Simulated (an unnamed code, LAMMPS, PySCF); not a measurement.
## Ladder of methods for the bulk modulus B0 of rock-salt MgO

Reference value: 170 GPa (measured, 0 K value with the zero-point phonon effect removed; as tabulated in Mejia-Rodriguez and Trickey (2018), arXiv:1807.09216).

Question: What do ionic model lewis1985c, PBE, PBE0, Hartree–Fock, CCSD give, and how far is each from the reference?

Answer: 
| level (code) | value (GPa) | cell (Å³/atom) | error (%) |
|---|---|---|---|
| ionic model lewis1985c (shell model, LAMMPS) | 241 | 9.25 | +42 |
| PBE (PySCF) | 149 ± 4 | 9.64 | -12.4 |
| PBE0 (PySCF) | 167 ± 5 | 9.29 | -1.8 |
| Hartree–Fock (unnamed code) | 182 ± 0.09 | 9.16 | +7.1 |
| CCSD (PySCF) | 160 ± 5 | 9.43 | -5.9 |

Once the reference is moved by up to 1.9 % (a margin picked here for doubts on the reference and the settings) and values within 1.7 % count as equal, the nearest can be PBE0 (-1.8 %) or Hartree–Fock (+7.1 %). Farthest off among them: ionic model lewis1985c (+42 %). Within 15 %: PBE, PBE0, Hartree–Fock, CCSD.

The ± on the PySCF values is a rough bar, with a floor set from checks against published values. On Hartree–Fock it is only the change from a 6×6×6 to an 8×8×8 k-mesh, not the full uncertainty. CCSD leaves the Mg 2s and 2p shells uncorrelated, which its bar doesn't cover. Each level is taken at its own relaxed cell.

Empirical potentials (ionic model lewis1985c) are fitted to chosen data: where that held the value shown, agreement is built in, and what lay outside the fit can be far off.

Differences are worked out from the printed values.

The unnamed code is an electronic-structure program.
